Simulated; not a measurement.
**Property card for CsCl**

CsCl:
```cif
data_ClCs
_chemical_formula_sum 'Cs1 Cl1'
_space_group_name_H-M_alt 'P 1'
_space_group_IT_number 1
_cell_length_a 4.06815
_cell_length_b 4.06815
_cell_length_c 4.06815
_cell_angle_alpha 90.000
_cell_angle_beta 90.000
_cell_angle_gamma 90.000
loop_
_space_group_symop_operation_xyz
  'x, y, z'
loop_
_atom_site_label
_atom_site_type_symbol
_atom_site_fract_x
_atom_site_fract_y
_atom_site_fract_z
_atom_site_occupancy
Cs1 Cs 0.00000 0.00000 0.00000 1
Cl1 Cl 0.50000 0.50000 0.50000 1
```

Space group Pm-3m (No. 221), CsCl type; conventional cell a = 4.068 Å, b = 4.068 Å, c = 4.068 Å, α = 90.00°, β = 90.00°, γ = 90.00°.

Method: the unnamed program at the PBEsol level (PAW). Geometry: relaxed at this level of theory. Other levels are named where they apply.

### Cell and energy

| Property | Value |
|---|---|
| Volume per atom | 33.66 Å³ |
| Density | 4.15 g/cm³ |
| Formation energy from the elements (no fitted shifts) | -1.96 eV/atom |

### Electronic structure

| Item | Value |
|---|---|
| Band gap | 5.23 eV (direct) |
| Valence-band maximum | at Γ |
| Conduction-band minimum | at Γ |
| Electron effective mass, band 1 of 2 at the edge | 1.3 along [100], 0.77 along [110], 0.55 along [111] (mₑ) |
| Electron effective mass, band 2 of 2 at the edge | 0.35 along [100], 0.43 along [110], 0.55 along [111] (mₑ) |
| Hole effective mass, band 1 of 3 at the edge | 3.5 along [100], 3.5 along [110], 2.9 along [111] (mₑ) |
| Hole effective mass, band 2 of 3 at the edge | 3.5 along [100], 2.7 along [110], 2.9 along [111] (mₑ) |
| Hole effective mass, band 3 of 3 at the edge | 0.54 along [100], 0.57 along [110], 0.58 along [111] (mₑ) |
| HSE06 gap on the PBEsol cell | 6.64 eV |

### Mechanics

| Property | Result |
|---|---|
| Bulk modulus (Birch–Murnaghan fit) | 18.5 GPa |
| Pressure derivative B′ | 5.3 |
| Elastic constants (relaxed ions, GPa) | C11 = 37.5, C12 = 9.0, C44 = 9.0 |
| Mechanical stability | stable (all eigenvalues of C positive) |
| Hill bulk and shear moduli | 18.5 and 10.8 GPa |
| Young's modulus | 27.1 GPa |
| Poisson's ratio | 0.26 |
| Debye temperature from the elastic constants | 165 K |

### Dielectric response

| Quantity | Value |
|---|---|
| Electronic dielectric constant ε∞ (DFPT) | 2.98 |
| Static dielectric constant ε0 (ions relaxed, cell fixed) | 8.42 |
| Born charges (a third of the trace) | Cs +1.34, Cl -1.34 e |

### Phonons

| Property | Result |
|---|---|
| Highest zone-centre frequency (without LO–TO term) | 2.79 THz |
| Zone-centre stability | no imaginary mode at Γ |
| Dynamical stability on the path | stable (no imaginary branch) |
| Zero-point energy | 14.9 meV/atom |
| Vibrational entropy at 300 K | 51.4 J/(K·mol of atoms) |

Measured values beside these (the calculation is for a static lattice, so differences also hold thermal and zero-point effects unless the basis says static lattice):

| quantity | measured | PBEsol | basis and source |
|---|---|---|---|
| B₀ (GPa) | 18.2 | 18.5 | room temperature; as given in arXiv:1605.08080 |
| ε∞ | 2.62 | 2.98 | room temperature; 297 K; as given in H. H. Li, Journal of Physical and Chemical Reference Data (1976), doi:10.1063/1.555536 |
| ε0 | 7.20 | 8.42 | room temperature; as given in Jiawang Hong, David Vanderbilt, Physical Review B (2013), arXiv:1307.0132 |
| C11 (GPa) | 36.4 | 37.5 | temperature not stated; as given in Zhong-Li Liu, Ya-Dong Wei, Xiao-Dong Xu et al., Computational Materials Science (2023), arXiv:2002.00005 |
| C12 (GPa) | 8.8 | 9.0 | temperature not stated; as given in Zhong-Li Liu, Ya-Dong Wei, Xiao-Dong Xu et al., Computational Materials Science (2023), arXiv:2002.00005 |
| C44 (GPa) | 8.0 | 9.0 | temperature not stated; as given in Zhong-Li Liu, Ya-Dong Wei, Xiao-Dong Xu et al., Computational Materials Science (2023), arXiv:2002.00005 |
| ω_TO (cm⁻¹) | 106 | 93 | temperature not stated; as given in arXiv:cond-mat/9408044 |
| ΔH_f (eV/atom) | -2.29 | -1.96 | room temperature; 298 K; as given in McBride, Gordon, Reno, NASA TM-4513 (1993) |

Symmetry was held in the PBEsol relaxation. The references are the lowest solids computed at this level, not always the standard phases (solids in place of the gases). Scalar-relativistic: spin–orbit coupling is off unless named, which matters more the heavier the elements.

Potentials: the later of the program's two PAW sets.
